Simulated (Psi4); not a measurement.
# HF (hydrogen fluoride): a chain of runs, part 1 of 2

Aim: a structure relaxation (singlet HF, MP2/6-31G**), then the energy (doublet HF+, UMP2/6-31G**), then a structure relaxation (doublet HF+, UMP2/6-31G**), then the energy (singlet HF, MP2/6-31G**) of FH. 

The results are computed with Psi4 1.11.

**The experiment to reproduce.**

NIST CCCBDB quotes, for the gas: adiabatic ionisation energy 16.03 eV.

How close the calculation comes is told below.

## (1) Starting point

HF: 2 atoms, total charge 0, spin state singlet. SMILES: `F`. All atoms were displaced at random from a relaxed shape. The run starts from this shape.

Bond lengths: F1–H2 0.868 Å.

## (2) A geometry optimisation at MP2/6-31G(d,p) (density fitting, density fitting for correlation, Cartesian functions) (run 1)

File fh.py:

```python
import psi4

psi4.set_memory(1600000000)
psi4.set_num_threads(1)
psi4.set_output_file('psi4.out', False)

mol = psi4.geometry("""
F     -0.398930     0.143256    -0.083830
H      0.368308    -0.145436     0.202739
units angstrom
""")

options = {'basis': '6-31G**', 'freeze_core': True}
psi4.set_options(options)

result, w = psi4.optimize("mp2", return_wfn=True)
print('E =', round(result, 9))
mol.save_xyz_file('final.xyz', False)
```

Launch:

```
$ python fh.py
```

psi4.out:

```text
Psi4 1.11 release

gradient() will perform analytic gradient computation.
    SCF Algorithm Type (re)set to DF.

   => Loading Basis Set <=

    Name: 6-31G**
    Role: ORBITAL
    Keyword: BASIS

         ---------------------------------------------------------
                                   SCF
                              RHF Reference
                        1 Threads,   1525 MiB Core
         ---------------------------------------------------------

  ==> Geometry <==

    Molecular point group: c2v
    Full point group: C_inf_v

    Geometry (in Angstrom), charge = 0, multiplicity = 1:

       Center              X                  Y                   Z               Mass
    ------------   -----------------  -----------------  -----------------  -----------------
         F            0.000000000000     0.000000000000    -0.043746153014    18.998403162730
         H            0.000000000000    -0.000000000000     0.824654106814     1.007825032230

  Running in c2v symmetry.

  Rotational constants: A = ************  B =     23.35714  C =     23.35714 [cm^-1]
  Rotational constants: A = ************  B = 700229.31322  C = 700229.31322 [MHz]
  Nuclear repulsion =    5.484331495909929

  Charge       = 0
  Multiplicity = 1
  Electrons    = 10
  Nalpha       = 5
  Nbeta        = 5

  ==> Algorithm <==

  SCF Algorithm Type is DF.
  DIIS enabled.
  MOM disabled.
  Fractional occupation disabled.
  Guess Type is SAD.
  Energy threshold   = 1.00e-10
  Density threshold  = 1.00e-10
  Integral threshold = 1.00e-12

  ==> Primary Basis <==

  Basis Set: 6-31G**
    Blend: 6-31G**
    Number of shells: 9
    Number of basis functions: 20
    Number of Cartesian functions: 20
    Spherical Harmonics?: false
    Max angular momentum: 2

   => Loading Basis Set <=

    Name: (6-31G** AUX)
    Role: JKFIT
    Keyword: DF_BASIS_SCF

  ==> Integral Setup <==

  DFHelper Memory: AOs need 0.000 GiB; user supplied 1.118 GiB.
  SCF_SUBTYPE=INCORE selected. In-core MEM_DF algorithm will be used.
  Using in-core AOs.

  ==> MemDFJK: Density-Fitted J/K Matrices <==

    J tasked:                   Yes
    K tasked:                   Yes
    wK tasked:                   No
    Memory [MiB]:              1144
    Algorithm:                 Core
    Schwarz Cutoff:           1E-12
    Mask sparsity (%):       0.0000
    Fitting Condition:        1E-10

   => Auxiliary Basis Set <=

  Basis Set: (6-31G** AUX)
    Blend: CC-PVDZ-JKFIT
    Number of shells: 33
    Number of basis functions: 106
    Number of Cartesian functions: 106
    Spherical Harmonics?: false
    Max angular momentum: 3

  Minimum eigenvalue in the overlap matrix is 1.1413945311E-02.
  Reciprocal condition number of the overlap matrix is 2.7671316513E-03.
    Using symmetric orthogonalization.

  ==> Pre-Iterations <==

  SCF Guess: Superposition of Atomic Densities via on-the-fly atomic UHF (no occupation information).

   -------------------------
    Irrep   Nso     Nmo
   -------------------------
     A1        11      11
     A2         1       1
     B1         4       4
     B2         4       4
   -------------------------
    Total      20      20
   -------------------------

  ==> Iterations <==

                           Total Energy        Delta E     RMS |[F,P]|

   @DF-RHF iter SAD:   -99.66129637368472   -9.96613e+01   0.00000e+00
   @DF-RHF iter   1:   -99.97691262170723   -3.15616e-01   2.45826e-02 ADIIS/DIIS
   @DF-RHF iter   2:  -100.00339807409384   -2.64855e-02   1.26272e-02 ADIIS/DIIS
   @DF-RHF iter   3:  -100.00999175112496   -6.59368e-03   1.55127e-03 ADIIS/DIIS
   @DF-RHF iter   4:  -100.01018415813455   -1.92407e-04   3.38407e-04 ADIIS/DIIS
   @DF-RHF iter   5:  -100.01019768502078   -1.35269e-05   5.37829e-05 DIIS
   @DF-RHF iter   6:  -100.01019812013942   -4.35119e-07   6.08311e-06 DIIS
   @DF-RHF iter   7:  -100.01019812535378   -5.21436e-09   4.43415e-07 DIIS
   @DF-RHF iter   8:  -100.01019812537005   -1.62714e-11   3.32862e-08 DIIS
   @DF-RHF iter   9:  -100.01019812537007   -1.42109e-14   3.22046e-09 DIIS
   @DF-RHF iter  10:  -100.01019812537012   -5.68434e-14   2.77697e-10 DIIS
   @DF-RHF iter  11:  -100.01019812537002    9.94760e-14   2.99987e-11 DIIS
  Energy and wave function converged.

  ==> Post-Iterations <==

    Orbital Energies [Eh]
    ---------------------

    Doubly Occupied:

       1A1   -26.276755     2A1    -1.598068     3A1    -0.762132
       1B2    -0.632010     1B1    -0.632010

    Virtual:

       4A1     0.230810     5A1     1.081605     6A1     1.328199
       2B2     1.488775     2B1     1.488775     7A1     1.699490
       3B1     1.904990     3B2     1.904990     8A1     2.152709
       1A2     2.152709     9A1     2.967136     4B2     3.106430
       4B1     3.106430    10A1     4.083983    11A1     4.199888

    Final Occupation by Irrep:
             A1    A2    B1    B2
    DOCC [     3,    0,    1,    1 ]
    NA   [     3,    0,    1,    1 ]
    NB   [     3,    0,    1,    1 ]

  @DF-RHF Final Energy:  -100.01019812537002

   => Energetics <=

    Nuclear Repulsion Energy =              5.4843314959099292
    One-Electron Energy =                -151.1871085681519276
    Two-Electron Energy =                  45.6925789468719614
    Total Energy =                       -100.0101981253700245

Computation Completed

Properties will be evaluated at   0.000000,   0.000000,   0.000000 [a0]

Properties computed using the SCF density matrix

 Multipole Moments:

[... 6 lines left out ...]
 Dipole Y            :          0.0000000            0.0000000            0.0000000
[... 76 lines left out ...]
   Convergence cutoff =     1E-06
[... 47 lines left out ...]
	 Reference Energy          =    -100.0101981253700245 [Eh]
[... 2 lines left out ...]
	 Opposite-Spin Energy      =      -0.1318378616459015 [Eh]
[... 7 lines left out ...]
	 SCS Same-Spin Energy      =      -0.0163700107636428 [Eh]
[... 2 lines left out ...]
	 SCS Total Energy          =    -100.1847735701087458 [Eh]
[... 41 lines left out ...]
	   Step    Total Energy     Delta E     Max Force     RMS Force      Max Disp      RMS Disp   ~
[... 100 lines left out ...]
   @DF-RHF iter   0:   -99.96652227022280   -9.99665e+01   1.14305e-02
[... 2 lines left out ...]
   @DF-RHF iter   3:  -100.01123505697325   -1.65622e-05   1.27602e-04 ADIIS/DIIS
[... 2 lines left out ...]
   @DF-RHF iter   6:  -100.01123706944111   -5.77879e-09   6.76686e-07 DIIS
[... 2 lines left out ...]
   @DF-RHF iter   9:  -100.01123706948697    0.00000e+00   2.82572e-10 DIIS
[... 5 lines left out ...]
    Final Occupation by Irrep:
[... 10 lines left out ...]
    One-Electron Energy =                -150.6837139781000019
[... 16 lines left out ...]
 Dipole X            :          0.0000000           -0.0000000           -0.0000000
[... 25 lines left out ...]
  Reference energy  = -100.011237069486981
[... 14 lines left out ...]
Problem determining natural orbital and density matrix symmetries.
[... 17 lines left out ...]
	 Same-Spin Energy          =      -0.0497392879560384 [Eh]
[... 2 lines left out ...]
	 Total Energy              =    -100.1947942608756392 [Eh]
[... 7 lines left out ...]
	 SCS Correlation Energy    =      -0.1771612467711519 [Eh]
[... 37 lines left out ...]
	Measures of convergence in internal coordinates in au.
[... 69 lines left out ...]
                           Total Energy        Delta E     RMS |[F,P]|
[... 3 lines left out ...]
   @DF-RHF iter   2:  -100.01113688280583   -2.08410e-07   2.23318e-05 DIIS
[... 2 lines left out ...]
   @DF-RHF iter   5:  -100.01113690904744   -3.34452e-10   2.52525e-07 DIIS
[... 2 lines left out ...]
   @DF-RHF iter   8:  -100.01113690905675    0.00000e+00   1.44372e-10 DIIS
[... 5 lines left out ...]
    Final Occupation by Irrep:
[... 10 lines left out ...]
    One-Electron Energy =                -150.6635309898514663
[... 16 lines left out ...]
 Dipole X            :          0.0000000           -0.0000000           -0.0000000
[... 25 lines left out ...]
  Reference energy  = -100.011136909056816
[... 27 lines left out ...]
	 Reference Energy          =    -100.0111369090568161 [Eh]
[... 2 lines left out ...]
	 Opposite-Spin Energy      =      -0.1339002328577598 [Eh]
[... 7 lines left out ...]
	 SCS Same-Spin Energy      =      -0.0165881821429673 [Eh]
[... 2 lines left out ...]
	 SCS Total Energy          =    -100.1884053706290985 [Eh]
[... 41 lines left out ...]
	   Step    Total Energy     Delta E     Max Force     RMS Force      Max Disp      RMS Disp
[... 66 lines left out ...]
   @DF-RHF iter   0:  -100.01079885565821   -1.00011e+02   7.87651e-05
[... 2 lines left out ...]
   @DF-RHF iter   3:  -100.01111763226180   -7.46923e-10   9.61075e-07 DIIS
[... 2 lines left out ...]
   @DF-RHF iter   6:  -100.01111763237294   -2.70006e-13   4.82048e-09 DIIS
[... 2 lines left out ...]
  Energy and wave function converged.
[... 1 line left out ...]
  ==> Post-Iterations <==

    Orbital Energies [Eh]
    ---------------------

    Doubly Occupied:

       1A1   -26.277861     2A1    -1.577626     3A1    -0.741294
       1B2    -0.626671     1B1    -0.626671

    Virtual:

       4A1     0.216913     5A1     1.029239     6A1     1.319928
       2B1     1.488633     2B2     1.488633     7A1     1.707417
       3B1     1.896107     3B2     1.896107     8A1     2.157884
       1A2     2.157884     9A1     2.846920     4B1     3.036553
       4B2     3.036553    10A1     4.012527    11A1     4.116961

    Final Occupation by Irrep:
             A1    A2    B1    B2
    DOCC [     3,    0,    1,    1 ]
    NA   [     3,    0,    1,    1 ]
    NB   [     3,    0,    1,    1 ]

  @DF-RHF Final Energy:  -100.01111763237287

   => Energetics <=

    Nuclear Repulsion Energy =              5.1689431939685901
    One-Electron Energy =                -150.6598738473855121
    Two-Electron Energy =                  45.4798130210440306
    Total Energy =                       -100.0111176323728728

Computation Completed

Properties will be evaluated at   0.000000,   0.000000,   0.000000 [a0]

Properties computed using the SCF density matrix

 Multipole Moments:

 ------------------------------------------------------------------------------------
     Multipole            Electronic (a.u.)      Nuclear  (a.u.)        Total (a.u.)
 ------------------------------------------------------------------------------------

 L = 1.  Multiply by 2.5417464519 to convert [e a0] to [Debye]
 Dipole X            :          0.0000000           -0.0000000           -0.0000000
 Dipole Y            :          0.0000000            0.0000000            0.0000000
 Dipole Z            :         -0.0849973            0.8640449            0.7790476
 Magnitude           :                                                    0.7790476

 ------------------------------------------------------------------------------------

	total time  =          0 seconds =       0.00 minutes

  //>>>>>>>>>>>>>>>>>>>>>>>>>>>>>>>>>>>//
  //               DFMP2               //
  //<<<<<<<<<<<<<<<<<<<<<<<<<<<<<<<<<<<//

  ==> Geometry <==

    Molecular point group: c2v
    Full point group: C_inf_v

    Geometry (in Angstrom), charge = 0, multiplicity = 1:

       Center              X                  Y                   Z               Mass
    ------------   -----------------  -----------------  -----------------  -----------------
         F            0.000000000000    -0.000000000000    -0.046415368828    18.998403162730
         H            0.000000000000     0.000000000000     0.874971212009     1.007825032230

  Nuclear repulsion =    5.168943193968590
  Reference energy  = -100.011117632372873

  => Iterations <=

             Iter  Converged  Remaining    Residual
  CGR           1          0          1   7.359E-02
  CGR           2          0          1   6.649E-03
  CGR           3          0          1   1.004E-03
  CGR           4          0          1   1.748E-04
  CGR           5          0          1   2.621E-05
  CGR           6          0          1   1.634E-06
  CGR           7          1          0   1.359E-07

    CGRSolver converged.

   => Auxiliary Basis Set <=

  Basis Set: (6-31G** AUX)
    Blend: CC-PVDZ-JKFIT
    Number of shells: 33
    Number of basis functions: 106
    Number of Cartesian functions: 106
    Spherical Harmonics?: false
    Max angular momentum: 3

	-----------------------------------------------------------
	 ==================> DF-MP2 Energies <====================
	-----------------------------------------------------------
	 Reference Energy          =    -100.0111176323728728 [Eh]
	 Singles Energy            =      -0.0000000000000000 [Eh]
	 Same-Spin Energy          =      -0.0497691229917927 [Eh]
	 Opposite-Spin Energy      =      -0.1339151768253918 [Eh]
	 Correlation Energy        =      -0.1836842998171845 [Eh]
	 Total Energy              =    -100.1948019321900603 [Eh]
	-----------------------------------------------------------
	 ================> DF-SCS-MP2 Energies <==================
	-----------------------------------------------------------
	 SCS Same-Spin Scale       =       0.3333333333333333 [-]
	 SCS Opposite-Spin Scale   =       1.2000000000000000 [-]
	 SCS Same-Spin Energy      =      -0.0165897076639309 [Eh]
	 SCS Opposite-Spin Energy  =      -0.1606982121904702 [Eh]
	 SCS Correlation Energy    =      -0.1772879198544011 [Eh]
	 SCS Total Energy          =    -100.1884055522272803 [Eh]
	-----------------------------------------------------------

  -Total Gradient:
     Atom            X                  Y                   Z
    ------   -----------------  -----------------  -----------------
       1       -0.000000000000    -0.000000000000     0.000103107063
       2        0.000000000000     0.000000000000    -0.000103107063

	total time  =          0 seconds =       0.00 minutes

    			-----------------------------------------

    			 OPTKING 3.0: for geometry optimizations

    			        with contributions from

    			-----------------------------------------

	                            ===> Fragment 1 <==

	 Z (Atomic Numbers)          Masses                          Geom
	       9.000000            18.998403          0.00000000 -0.00000000 -0.08771234
	       1.000000             1.007825          0.00000000  0.00000000  1.65345596

	 - Coordinate -           - BOHR/RAD -       - ANG/DEG -
	 R(1,2)           =         1.741168           0.921387

	        --- Internal Coordinate Step in ANG or DEG, aJ/ANG or AJ/DEG ---
	-------------------------------------------------------------------------------
	           Coordinate      Previous         Force          Change          New
	           ----------      --------        ------          ------        ------
	               R(1,2)       0.92139        0.00085        0.00007       0.92146
	-------------------------------------------------------------------------------

	                                 ==> Convergence Check <==

	Measures of convergence in internal coordinates in au.

	Criteria marked as inactive (o), active & met (*), and active & unmet ( ).

	----------------------------------------------------------------------------------------------
	   Step    Total Energy     Delta E     Max Force     RMS Force      Max Disp      RMS Disp
	----------------------------------------------------------------------------------------------
	  Convergence Criteria     1.00e-06 *    3.00e-04 *             o    1.20e-03 *             o
	----------------------------------------------------------------------------------------------
	     4    -100.19480193   -2.44e-07 *    1.03e-04 *    1.03e-04 o    1.33e-04 *    1.33e-04 o  ~
	----------------------------------------------------------------------------------------------

Next Geometry in Ang
	Fragment 1 (Ang)

	    F   0.0000000000  -0.0000000000  -0.0464504656
	    H   0.0000000000   0.0000000000   0.8750063088

    Final optimized geometry and variables:
    Molecular point group: c2v
    Full point group: C_inf_v

    Geometry (in Angstrom), charge = 0, multiplicity = 1:

    F           -0.000000000000     0.000000000000    -0.046415368828
    H            0.000000000000     0.000000000000     0.874971212009

[set-up sections that repeat, and orbital energies of the middle runs, are left out above]
```

Standard output:

```text
Optimizer: Optimization complete!
E = -100.194801932
```

Wall time 3.9 s (1 thread of Intel Xeon Platinum 8259CL at 2.50GHz (Skylake/Cascade Lake), shared host); peak memory 0.21 GiB.

Step by step:

```tsv
step	energy from the first frame kept (eV)	largest force (eV/Å)
0	0.0000	4.0075
1	-0.0993	0.1617
2	-0.0995	0.0291
3	-0.0995	0.0053
```

After the run. Bond lengths: F1–H2 0.921 Å.

## (3) The doublet cation: a single-point energy at UMP2/6-31G(d,p) (density fitting, density fitting for correlation, Cartesian functions) (run 2)

File fh.xyz:

```xyz
2
FH
F     -0.401288     0.144143    -0.084711
H      0.412764    -0.162163     0.219343
```

File run.py:

```python
import psi4

psi4.set_memory('1600 MB')
psi4.set_num_threads(1)
psi4.set_output_file('output.dat', False)

with open('fh.xyz') as f:
    atoms = ''.join(f.readlines()[2:])
molecule = psi4.geometry('1 2\n' + atoms + 'symmetry c1')

psi4.set_options({
    'reference': 'uhf',
    'freeze_core': True,
})

result, w = psi4.energy('mp2/6-31G**', molecule=molecule, return_wfn=True)
print('E =', round(result, 9))
```

Launch:

```
$ python run.py
```

output.dat, cut to the lines that bear on the results:

```text
[...]
  Running in c1 symmetry.
[...]
  Nuclear repulsion =    5.168944326723978
[...]
  Multiplicity = 2
[...]
  Nalpha       = 5
  Nbeta        = 4
[...]
    Number of basis functions: 20
[...]
   @DF-UHF iter   1:   -99.44092281908797    1.77909e-01   1.90903e-02 ADIIS/DIIS
[...]
   @DF-UHF iter  11:   -99.49361471811588   -2.84217e-14   1.31853e-09 DIIS
[...]
   @S^2 Observed:                7.537030608E-01
[...]
    Orbital Energies [Eh]
    ---------------------
    Alpha Occupied:
       1A    -26.997853     2A     -2.265875     3A     -1.381599
       4A     -1.371806     5A     -1.269899
    Alpha Virtual:
       6A     -0.165125     7A      0.554647     8A      0.848077
       9A      0.875439    10A      0.940885    11A      1.194135
      12A      1.341403    13A      1.381817    14A      1.571025
      15A      1.571946    16A      2.307575    17A      2.512656
      18A      2.542042    19A      3.484129    20A      3.580416
    Beta Occupied:
[...]
  @DF-UHF Final Energy:   -99.49361471811588
   => Energetics <=
    Nuclear Repulsion Energy =              5.1689443267239783
    One-Electron Energy =                -144.4866604373243888
    Two-Electron Energy =                  39.8241013924845220
    Total Energy =                        -99.4936147181158788
  UHF NO Occupations:
  HONO-2 :    3  A 1.9996014
  HONO-1 :    4  A 1.9986863
[...]
 Multipole Moments:
 ------------------------------------------------------------------------------------
     Multipole            Electronic (a.u.)      Nuclear  (a.u.)        Total (a.u.)
 ------------------------------------------------------------------------------------
 L = 1.  Multiply by 2.5417464519 to convert [e a0] to [Debye]
 Dipole X            :         -0.0000000           -0.0000000           -0.0000000
 Dipole Y            :          0.0000000           -0.0000000            0.0000000
 Dipole Z            :          0.1010907            0.8640448            0.9651354
 Magnitude           :                                                    0.9651354
[...]
```

On the terminal:

```text
E = -99.620516259
```

Run time: 1.8 s. Hardware: 1 thread of Intel Xeon Platinum 8259CL at 2.50GHz (Skylake/Cascade Lake), shared host; peak memory 0.18 GiB.

(Continued in part 2 of 2.)
